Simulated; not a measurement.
# HO− with C₂H₃N: structure and interaction energy, part 3 of 4

Gaussian basis. Earlier steps stand in the parts before.

### Step 15. CCSD(T)/def2-TZVPPD

The inputs:

ab/in.yaml

```yaml
crystal:
  periodic: [false, false, false]
  atoms:
    - {symbol: O, position_ang: [-0.151154, -0.048112, -1.532706]}
    - {symbol: H, position_ang: [0.355034, 0.517918, -2.128604]}
    - {symbol: C, position_ang: [-0.325645, -0.393878, 0.811148]}
    - {symbol: C, position_ang: [0.404844, 0.434121, -0.234095]}
    - {symbol: N, position_ang: [1.253189, 1.303417, -0.131965]}
    - {symbol: H, position_ang: [-0.150661, -1.466850, 0.662176]}
    - {symbol: H, position_ang: [0.024915, -0.105874, 1.802130]}
    - {symbol: H, position_ang: [-1.410623, -0.240842, 0.751816]}
basis:
  gaussian: {orbitals: "def2-TZVPPD.json"}
total_charge: -1
correlation: {method: ccsd_t}
```

a/in.yaml

```yaml
crystal:
  periodic: [false, false, false]
  atoms:
    - {symbol: O, position_ang: [-0.151154, -0.048112, -1.532706]}
    - {symbol: H, position_ang: [0.355034, 0.517918, -2.128604]}
basis:
  gaussian:
    orbitals: "def2-TZVPPD.json"
    ghost_atoms:
      - {symbol: C, position_ang: [-0.325645, -0.393878, 0.811148]}
      - {symbol: C, position_ang: [0.404844, 0.434121, -0.234095]}
      - {symbol: N, position_ang: [1.253189, 1.303417, -0.131965]}
      - {symbol: H, position_ang: [-0.150661, -1.466850, 0.662176]}
      - {symbol: H, position_ang: [0.024915, -0.105874, 1.802130]}
      - {symbol: H, position_ang: [-1.410623, -0.240842, 0.751816]}
total_charge: -1
correlation: {method: ccsd_t}
```

b/in.yaml

```yaml
crystal:
  periodic: [false, false, false]
  atoms:
    - {symbol: C, position_ang: [-0.325645, -0.393878, 0.811148]}
    - {symbol: C, position_ang: [0.404844, 0.434121, -0.234095]}
    - {symbol: N, position_ang: [1.253189, 1.303417, -0.131965]}
    - {symbol: H, position_ang: [-0.150661, -1.466850, 0.662176]}
    - {symbol: H, position_ang: [0.024915, -0.105874, 1.802130]}
    - {symbol: H, position_ang: [-1.410623, -0.240842, 0.751816]}
basis:
  gaussian:
    orbitals: "def2-TZVPPD.json"
    ghost_atoms:
      - {symbol: O, position_ang: [-0.151154, -0.048112, -1.532706]}
      - {symbol: H, position_ang: [0.355034, 0.517918, -2.128604]}
correlation: {method: ccsd_t}
```

One command serves all of them, each in its own folder.

Started as:

```bash
$ dft run in.yaml --threads 4 --pin off --events-out ev --progress --plain --max-ram 9574MiB
```

Log of ab, cut to the lines that bear on the results:

```text
Functional definition: HF
  name "HF"
  cite "Fock, Z. Phys. 61, 126 (1930) doi:10.1007/BF01340294"
  parent pbe
[...]
1303 factors; integrals over basis functions are off by at most 1.0e-3 eV
[...]
mean field -5643.88747669 eV, -207.4090392041 hartree, gradient 1.5e-6 eV, S^2 0.000000; 0 other end points of the search recorded, 0 dependent functions left out
4 core orbitals not correlated: weight in the atoms' cores, before any rotation towards them, 1.000 or more for the frozen orbitals, at most 0.000 for the correlated occupied ones
reference -5643.88747669 eV, -207.4090392041 hartree; 12, 12 occupied and 203, 203 virtual orbitals, 1303 factors
second order -21.83673454 eV of doubles, -0.00000000 eV of singles
cycle   1  -21.45064106 eV  change    3.9e-1 eV  update   1.2e-1
[...]
cycle  13  -22.18648926 eV  change   -1.5e-6 eV  update   1.6e-5
perturbative correction -1.04780425 eV, -0.0385060959 hartree
Total energy: -5667.12177020 eV, -208.2628837418 hartree
```

Log of a, cut to the lines that bear on the results:

```text
[... 4 set-up lines as earlier in the session ...]
[...]
1305 factors; integrals over basis functions are off by at most 1.0e-3 eV
[...]
mean field -2052.15375039 eV, -75.4152593271 hartree, gradient 2.0e-6 eV, S^2 0.000000; 0 other end points of the search recorded, 0 dependent functions left out
1 core orbitals not correlated: weight in the atoms' cores, before any rotation towards them, 1.000 or more for the frozen orbitals, at most 0.000 for the correlated occupied ones
reference -2052.15375039 eV, -75.4152593271 hartree; 4, 4 occupied and 214, 214 virtual orbitals, 1305 factors
second order -7.81864247 eV of doubles, -0.00000000 eV of singles
cycle   1  -7.39412465 eV  change    4.2e-1 eV  update   1.1e-1
[...]
cycle  14  -7.68603526 eV  change   -2.5e-6 eV  update   5.9e-6
perturbative correction -0.33070115 eV, -0.0121530433 hartree
Total energy: -2060.17048681 eV, -75.7098689564 hartree
```

Output in b, cut to the lines that bear on the results:

```text
[... 4 set-up lines as earlier in the session ...]
[...]
1308 factors; integrals over basis functions are off by at most 1.0e-3 eV
[...]
mean field -3589.94757716 eV, -131.9281401066 hartree, gradient 2.5e-6 eV, S^2 0.000000; 0 other end points of the search recorded, 0 dependent functions left out; unrestricted orbitals would lower it
[...]
reference -3589.94757716 eV, -131.9281401066 hartree; 8, 8 occupied and 208, 208 virtual orbitals, 1308 factors
second order -14.54813963 eV of doubles, -0.00000000 eV of singles
cycle   1  -14.18037627 eV  change    3.7e-1 eV  update   1.1e-1
[...]
cycle  11  -14.84748428 eV  change   -5.3e-6 eV  update   8.0e-6
perturbative correction -0.78431540 eV, -0.0288230595 hartree
Total energy: -3605.57937684 eV, -132.5025981493 hartree
```

Times: 64 s (ab), 14 s (a), 29 s (b) on 4 threads of Arm Neoverse V1, shared host; peak memory 3.6 GiB.

E(ab) − E(a) − E(b) = -132.37 kJ/mol.

### Step 16. MP2/def2-QZVPPD

Edit ab/in.yaml of step 15 so:

```diff
@@ -12,4 +12,4 @@
 basis:
-  gaussian: {orbitals: "def2-TZVPPD.json"}
+  gaussian: {orbitals: "def2-QZVPPD.json"}
 total_charge: -1
-correlation: {method: ccsd_t}
+correlation: {method: mp2}
```

Edit a/in.yaml of step 15 so:

```diff
@@ -7,3 +7,3 @@
   gaussian:
-    orbitals: "def2-TZVPPD.json"
+    orbitals: "def2-QZVPPD.json"
     ghost_atoms:
@@ -16,2 +16,2 @@
 total_charge: -1
-correlation: {method: ccsd_t}
+correlation: {method: mp2}
```

Edit b/in.yaml of step 15 so:

```diff
@@ -11,3 +11,3 @@
   gaussian:
-    orbitals: "def2-TZVPPD.json"
+    orbitals: "def2-QZVPPD.json"
     ghost_atoms:
@@ -15,2 +15,2 @@
       - {symbol: H, position_ang: [0.355034, 0.517918, -2.128604]}
-correlation: {method: ccsd_t}
+correlation: {method: mp2}
```

The same command starts each run, in its folder.

Started as:

```bash
$ dft run in.yaml --threads 4 --pin off --events-out ev --progress --plain --max-ram 9574MiB
```

Output in ab, cut to the lines that bear on the results:

```text
[... 4 set-up lines as earlier in the session ...]
[...]
2268 factors; integrals over basis functions are off by at most 8.9e-4 eV
[...]
mean field -5644.13296320 eV, -207.4180606667 hartree, gradient 3.9e-6 eV, S^2 0.000000; 0 other end points of the search recorded, 0 dependent functions left out
4 core orbitals not correlated: weight in the atoms' cores, before any rotation towards them, 1.000 or more for the frozen orbitals, at most 0.000 for the correlated occupied ones
reference -5644.13296320 eV, -207.4180606667 hartree; 12, 12 occupied and 371, 371 virtual orbitals, 2268 factors
second order -23.27090220 eV of doubles, -0.00000000 eV of singles
Total energy: -5667.40386540 eV, -208.2732505490 hartree
```

a printed, cut to the lines that bear on the results:

```text
[... 4 set-up lines as earlier in the session ...]
[...]
2268 factors; integrals over basis functions are off by at most 8.9e-4 eV
[...]
mean field -2052.22748240 eV, -75.4179689286 hartree, gradient 2.5e-6 eV, S^2 0.000000; 0 other end points of the search recorded, 0 dependent functions left out
1 core orbitals not correlated: weight in the atoms' cores, before any rotation towards them, 1.000 or more for the frozen orbitals, at most 0.000 for the correlated occupied ones
reference -2052.22748240 eV, -75.4179689286 hartree; 4, 4 occupied and 382, 382 virtual orbitals, 2268 factors
second order -8.32858069 eV of doubles, -0.00000000 eV of singles
Total energy: -2060.55606309 eV, -75.7240386236 hartree
```

Output in b, cut to the lines that bear on the results:

```text
[... 4 set-up lines as earlier in the session ...]
[...]
2268 factors; integrals over basis functions are off by at most 8.9e-4 eV
[...]
mean field -3590.09141368 eV, -131.9334260012 hartree, gradient 1.9e-6 eV, S^2 0.000000; 0 other end points of the search recorded, 0 dependent functions left out; unrestricted orbitals would lower it
3 core orbitals not correlated: weight in the atoms' cores, before any rotation towards them, 1.000 or more for the frozen orbitals, at most 0.000 for the correlated occupied ones
reference -3590.09141368 eV, -131.9334260012 hartree; 8, 8 occupied and 376, 376 virtual orbitals, 2268 factors
second order -15.38057275 eV of doubles, -0.00000000 eV of singles
Total energy: -3605.47198643 eV, -132.4986516246 hartree
```

They took 14 s (ab), 8.5 s (a), 14 s (b) on 4 threads of Arm Neoverse V1, shared host; peak memory 1.4 GiB.

E(ab) − E(a) − E(b) = -132.75 kJ/mol.

### Step 17. Hartree-Fock/STO-3G

Edit ab/in.yaml of step 16 so:

```diff
@@ -12,4 +12,4 @@
 basis:
-  gaussian: {orbitals: "def2-QZVPPD.json"}
+  gaussian: {orbitals: STO-3G}
 total_charge: -1
-correlation: {method: mp2}
+hamiltonian: {xc: hf}
```

Edit a/in.yaml of step 16 so:

```diff
@@ -7,3 +7,3 @@
   gaussian:
-    orbitals: "def2-QZVPPD.json"
+    orbitals: STO-3G
     ghost_atoms:
@@ -16,2 +16,2 @@
 total_charge: -1
-correlation: {method: mp2}
+hamiltonian: {xc: hf}
```

Edit b/in.yaml of step 16 so:

```diff
@@ -11,3 +11,3 @@
   gaussian:
-    orbitals: "def2-QZVPPD.json"
+    orbitals: STO-3G
     ghost_atoms:
@@ -15,2 +15,2 @@
       - {symbol: H, position_ang: [0.355034, 0.517918, -2.128604]}
-correlation: {method: mp2}
+hamiltonian: {xc: hf}
```

One command serves all of them, each in its own folder.

Started as:

```bash
$ dft run in.yaml --threads 4 --pin off --events-out ev --progress --plain --max-ram 9574MiB
```

Output in ab, cut to the lines that bear on the results:

```text
[... 4 set-up lines as earlier in the session ...]
[...]
337 factors; integrals over basis functions are off by at most 3.8e-5 eV
[...]
mean field -5564.35691195 eV, -204.4863448575 hartree, gradient 6.9e-6 eV, S^2 0.000000; 0 other end points of the search recorded, 0 dependent functions left out
reference -5564.35691195 eV, -204.4863448575 hartree; 16, 16 occupied and 8, 8 virtual orbitals, 337 factors
Total energy: -5564.35691195 eV, -204.4863448575 hartree
```

Output in a, cut to the lines that bear on the results:

```text
[... 4 set-up lines as earlier in the session ...]
[...]
256 factors; integrals over basis functions are off by at most 2.6e-3 eV
[...]
mean field -2018.27383818 eV, -74.1701955178 hartree, gradient 3.5e-6 eV, S^2 0.000000; 0 other end points of the search recorded, 0 dependent functions left out
reference -2018.27383818 eV, -74.1701955178 hartree; 5, 5 occupied and 19, 19 virtual orbitals, 256 factors
Total energy: -2018.27383818 eV, -74.1701955178 hartree
```

b printed, cut to the lines that bear on the results:

```text
[... 4 set-up lines as earlier in the session ...]
[...]
304 factors; integrals over basis functions are off by at most 2.5e-3 eV
[...]
mean field -3543.75070415 eV, -130.2304363371 hartree, gradient 1.0e-5 eV, S^2 0.000000; 0 other end points of the search recorded, 0 dependent functions left out
reference -3543.75070415 eV, -130.2304363371 hartree; 11, 11 occupied and 13, 13 virtual orbitals, 304 factors
Total energy: -3543.75070415 eV, -130.2304363371 hartree
```

They took 0.1 s (ab), 0.1 s (a), 0.1 s (b) on 4 threads of Arm Neoverse V1, shared host.

Interaction energy, ab − a − b: -225.04 kJ/mol.

### Step 18. PBE-D4/STO-3G

The same edit goes into each in.yaml of step 17 (ab, a, b):

```diff
-hamiltonian: {xc: hf}
+hamiltonian: {xc: pbe, dispersion: d4}
```

One command serves all of them, each in its own folder.

Started as:

```bash
$ dft run in.yaml --threads 4 --pin off --events-out ev --progress --plain --max-ram 9574MiB
```

Output in ab, cut to the lines that bear on the results:

```text
[... 4 set-up lines as earlier in the session ...]
[...]
337 factors; integrals over basis functions are off by at most 3.8e-5 eV
[...]
mean field -5589.86210780 eV, -205.4236435171 hartree, gradient 2.7e-5 eV, S^2 0.000000; 0 other end points of the search recorded, 0 dependent functions left out
reference -5589.86212515 eV, -205.4236441545 hartree; 16, 16 occupied and 8, 8 virtual orbitals, 337 factors
Total energy: -5589.99907063 eV, -205.4286768083 hartree
```

a printed, cut to the lines that bear on the results:

```text
[... 4 set-up lines as earlier in the session ...]
[...]
256 factors; integrals over basis functions are off by at most 2.6e-3 eV
[...]
mean field -2025.86136046 eV, -74.4490318189 hartree, gradient 5.9e-6 eV, S^2 0.000000; 0 other end points of the search recorded, 0 dependent functions left out
reference -2025.86137574 eV, -74.4490323803 hartree; 5, 5 occupied and 19, 19 virtual orbitals, 256 factors
Total energy: -2025.86599051 eV, -74.4492019701 hartree
```

b printed, cut to the lines that bear on the results:

```text
[... 4 set-up lines as earlier in the session ...]
[...]
304 factors; integrals over basis functions are off by at most 2.5e-3 eV
[...]
mean field -3561.55132264 eV, -130.8845970007 hartree, gradient 3.0e-6 eV, S^2 0.000000; 0 other end points of the search recorded, 0 dependent functions left out
reference -3561.55133970 eV, -130.8845976278 hartree; 11, 11 occupied and 13, 13 virtual orbitals, 304 factors
Total energy: -3561.61640803 eV, -130.8869888449 hartree
```

Times: 0.25 s (ab), 0.2 s (a), 0.25 s (b) on 4 threads of Arm Neoverse V1, shared host.

Interaction energy, ab − a − b: -242.82 kJ/mol.

### Step 19. B3LYP-D4/6-31G

Edit ab/in.yaml of step 18 so:

```diff
@@ -12,4 +12,4 @@
 basis:
-  gaussian: {orbitals: STO-3G}
+  gaussian: {orbitals: 6-31G}
 total_charge: -1
-hamiltonian: {xc: pbe, dispersion: d4}
+hamiltonian: {xc: {name: B3LYP}, dispersion: d4}
```

Edit a/in.yaml of step 18 so:

```diff
@@ -7,3 +7,3 @@
   gaussian:
-    orbitals: STO-3G
+    orbitals: 6-31G
     ghost_atoms:
@@ -16,2 +16,2 @@
 total_charge: -1
-hamiltonian: {xc: pbe, dispersion: d4}
+hamiltonian: {xc: {name: B3LYP}, dispersion: d4}
```

Edit b/in.yaml of step 18 so:

```diff
@@ -11,3 +11,3 @@
   gaussian:
-    orbitals: STO-3G
+    orbitals: 6-31G
     ghost_atoms:
@@ -15,2 +15,2 @@
       - {symbol: H, position_ang: [0.355034, 0.517918, -2.128604]}
-hamiltonian: {xc: pbe, dispersion: d4}
+hamiltonian: {xc: {name: B3LYP}, dispersion: d4}
```

One command serves all of them, each in its own folder.

Started as:

```bash
$ dft run in.yaml --threads 4 --pin off --events-out ev --progress --plain --max-ram 9574MiB
```

ab printed, cut to the lines that bear on the results:

```text
[... 6 set-up lines as earlier in the session ...]
[...]
589 factors; integrals over basis functions are off by at most 2.0e-4 eV
[...]
mean field -5673.14830709 eV, -208.4843548876 hartree, gradient 6.6e-5 eV, S^2 0.000000; 0 other end points of the search recorded, 0 dependent functions left out
reference -5673.14848634 eV, -208.4843614748 hartree; 16, 16 occupied and 28, 28 virtual orbitals, 589 factors
Total energy: -5673.36739566 eV, -208.4924062440 hartree
```

a printed, cut to the lines that bear on the results:

```text
[... 6 set-up lines as earlier in the session ...]
[...]
453 factors; integrals over basis functions are off by at most 1.4e-3 eV
[...]
mean field -2060.93555267 eV, -75.7379846082 hartree, gradient 5.5e-6 eV, S^2 0.000000; 0 other end points of the search recorded, 0 dependent functions left out
reference -2060.93570638 eV, -75.7379902572 hartree; 5, 5 occupied and 39, 39 virtual orbitals, 453 factors
Total energy: -2060.94303051 eV, -75.7382594139 hartree
```

Output in b, cut to the lines that bear on the results:

```text
[... 6 set-up lines as earlier in the session ...]
[...]
569 factors; integrals over basis functions are off by at most 7.2e-4 eV
[...]
mean field -3610.48852383 eV, -132.6830059736 hartree, gradient 2.8e-6 eV, S^2 0.000000; 0 other end points of the search recorded, 0 dependent functions left out
reference -3610.48867590 eV, -132.6830115621 hartree; 11, 11 occupied and 33, 33 virtual orbitals, 569 factors
Total energy: -3610.59329403 eV, -132.6868562076 hartree
```

They took 0.35 s (ab), 0.3 s (a), 0.35 s (b) on 4 threads of Arm Neoverse V1, shared host.

E(ab) − E(a) − E(b) = -176.67 kJ/mol.

### Step 20. SPW92/def2-SVP

Edit ab/in.yaml of step 19 so:

```diff
@@ -12,4 +12,4 @@
 basis:
-  gaussian: {orbitals: 6-31G}
+  gaussian: {orbitals: def2-SVP}
 total_charge: -1
-hamiltonian: {xc: {name: B3LYP}, dispersion: d4}
+hamiltonian: {xc: lda}
```

Edit a/in.yaml of step 19 so:

```diff
@@ -7,3 +7,3 @@
   gaussian:
-    orbitals: 6-31G
+    orbitals: def2-SVP
     ghost_atoms:
@@ -16,2 +16,2 @@
 total_charge: -1
-hamiltonian: {xc: {name: B3LYP}, dispersion: d4}
+hamiltonian: {xc: lda}
```

Edit b/in.yaml of step 19 so:

```diff
@@ -11,3 +11,3 @@
   gaussian:
-    orbitals: 6-31G
+    orbitals: def2-SVP
     ghost_atoms:
@@ -15,2 +15,2 @@
       - {symbol: H, position_ang: [0.355034, 0.517918, -2.128604]}
-hamiltonian: {xc: {name: B3LYP}, dispersion: d4}
+hamiltonian: {xc: lda}
```

The same command starts each run, in its folder.

Started as:

```bash
$ dft run in.yaml --threads 4 --pin off --events-out ev --progress --plain --max-ram 9574MiB
```

ab printed, cut to the lines that bear on the results:

```text
Functional definition: SPW92
  name "SPW92"
  cite "Dirac, Proc. Camb. Phil. Soc. 26, 376 (1930) doi:10.1017/S0305004100016108"
  cite "Slater, Phys. Rev. 81, 385 (1951) doi:10.1103/PhysRev.81.385"
  cite "Perdew & Wang, Phys. Rev. B 45, 13244 (1992) doi:10.1103/PhysRevB.45.13244"
[...]
863 factors; their error is unknown
[...]
mean field -5624.09107503 eV, -206.6815348614 hartree, gradient 3.7e-5 eV, S^2 0.000000; 0 other end points of the search recorded, 0 dependent functions left out
reference -5624.09109935 eV, -206.6815357552 hartree; 16, 16 occupied and 60, 60 virtual orbitals, 863 factors
Total energy: -5624.09109935 eV, -206.6815357552 hartree
```

Log of a, cut to the lines that bear on the results:

```text
[... 5 set-up lines as earlier in the session ...]
[...]
634 factors; their error is unknown
[...]
mean field -2044.85019405 eV, -75.1468585822 hartree, gradient 6.7e-5 eV, S^2 0.000000; 0 other end points of the search recorded, 0 dependent functions left out
reference -2044.85021985 eV, -75.1468595302 hartree; 5, 5 occupied and 71, 71 virtual orbitals, 634 factors
Total energy: -2044.85021985 eV, -75.1468595302 hartree
```

Output in b, cut to the lines that bear on the results:

```text
[... 5 set-up lines as earlier in the session ...]
[...]
808 factors; their error is unknown
[...]
mean field -3576.47130164 eV, -131.4328961158 hartree, gradient 7.6e-5 eV, S^2 0.000000; 0 other end points of the search recorded, 0 dependent functions left out
reference -3576.47132645 eV, -131.4328970278 hartree; 11, 11 occupied and 65, 65 virtual orbitals, 808 factors
Total energy: -3576.47132645 eV, -131.4328970278 hartree
```

Times: 0.3 s (ab), 0.25 s (a), 0.25 s (b) on 4 threads of Arm Neoverse V1, shared host.

Interaction energy, ab − a − b: -267.22 kJ/mol.

### Step 21. PBE-D4/def2-SVP

The same edit goes into each in.yaml of step 20 (ab, a, b):

```diff
-hamiltonian: {xc: lda}
+hamiltonian: {xc: pbe, dispersion: d4}
```

The same command starts each run, in its folder.

Started as:

```bash
$ dft run in.yaml --threads 4 --pin off --events-out ev --progress --plain --max-ram 9574MiB
```

Log of ab, cut to the lines that bear on the results:

```text
[... 4 set-up lines as earlier in the session ...]
[...]
863 factors; their error is unknown
[...]
mean field -5664.03696124 eV, -208.1495191035 hartree, gradient 3.1e-5 eV, S^2 0.000000; 0 other end points of the search recorded, 0 dependent functions left out
reference -5664.03698694 eV, -208.1495200480 hartree; 16, 16 occupied and 60, 60 virtual orbitals, 863 factors
Total energy: -5664.17393243 eV, -208.1545527018 hartree
```

Output in a, cut to the lines that bear on the results:

```text
[... 4 set-up lines as earlier in the session ...]
[...]
634 factors; their error is unknown
[...]
mean field -2057.71088418 eV, -75.6194802269 hartree, gradient 4.2e-5 eV, S^2 0.000000; 0 other end points of the search recorded, 0 dependent functions left out
reference -2057.71091174 eV, -75.6194812398 hartree; 5, 5 occupied and 71, 71 virtual orbitals, 634 factors
Total energy: -2057.71552651 eV, -75.6196508295 hartree
```

b printed, cut to the lines that bear on the results:

```text
[... 4 set-up lines as earlier in the session ...]
[...]
808 factors; their error is unknown
[...]
mean field -3604.21095660 eV, -132.4523096333 hartree, gradient 4.7e-5 eV, S^2 0.000000; 0 other end points of the search recorded, 0 dependent functions left out
reference -3604.21098308 eV, -132.4523106062 hartree; 11, 11 occupied and 65, 65 virtual orbitals, 808 factors
Total energy: -3604.27605141 eV, -132.4547018233 hartree
```

They took 0.45 s (ab), 0.35 s (a), 0.4 s (b) on 4 threads of Arm Neoverse V1, shared host.

E(ab) − E(a) − E(b) = -210.57 kJ/mol.

### Step 22. PBE0-D4/def2-SVP

The same edit goes into each in.yaml of step 21 (ab, a, b):

```diff
-hamiltonian: {xc: pbe, dispersion: d4}
+hamiltonian: {xc: pbe0, dispersion: d4}
```

One command serves all of them, each in its own folder.

Started as:

```bash
$ dft run in.yaml --threads 4 --pin off --events-out ev --progress --plain --max-ram 9574MiB
```

ab printed, cut to the lines that bear on the results:

```text
[... 5 set-up lines as earlier in the session ...]
[...]
863 factors; their error is unknown
[...]
mean field -5664.24774398 eV, -208.1572652263 hartree, gradient 2.0e-5 eV, S^2 0.000000; 0 other end points of the search recorded, 0 dependent functions left out
reference -5664.24776245 eV, -208.1572659048 hartree; 16, 16 occupied and 60, 60 virtual orbitals, 863 factors
Total energy: -5664.36073644 eV, -208.1614176226 hartree
```

a printed, cut to the lines that bear on the results:

```text
[... 5 set-up lines as earlier in the session ...]
[...]
634 factors; their error is unknown
[...]
mean field -2057.64078654 eV, -75.6169041865 hartree, gradient 3.5e-5 eV, S^2 0.000000; 0 other end points of the search recorded, 0 dependent functions left out
reference -2057.64080621 eV, -75.6169049093 hartree; 5, 5 occupied and 71, 71 virtual orbitals, 634 factors
Total energy: -2057.64450133 eV, -75.6170407022 hartree
```

b printed, cut to the lines that bear on the results:

```text
[... 5 set-up lines as earlier in the session ...]
[...]
808 factors; their error is unknown
[...]
mean field -3604.28366163 eV, -132.4549814938 hartree, gradient 9.8e-6 eV, S^2 0.000000; 0 other end points of the search recorded, 0 dependent functions left out
reference -3604.28368129 eV, -132.4549822160 hartree; 11, 11 occupied and 65, 65 virtual orbitals, 808 factors
Total energy: -3604.33710896 eV, -132.4569456467 hartree
```

They took 0.45 s (ab), 0.35 s (a), 0.45 s (b) on 4 threads of Arm Neoverse V1, shared host.

E(ab) − E(a) − E(b) = -229.55 kJ/mol.

(Continued in part 4 of 4.)
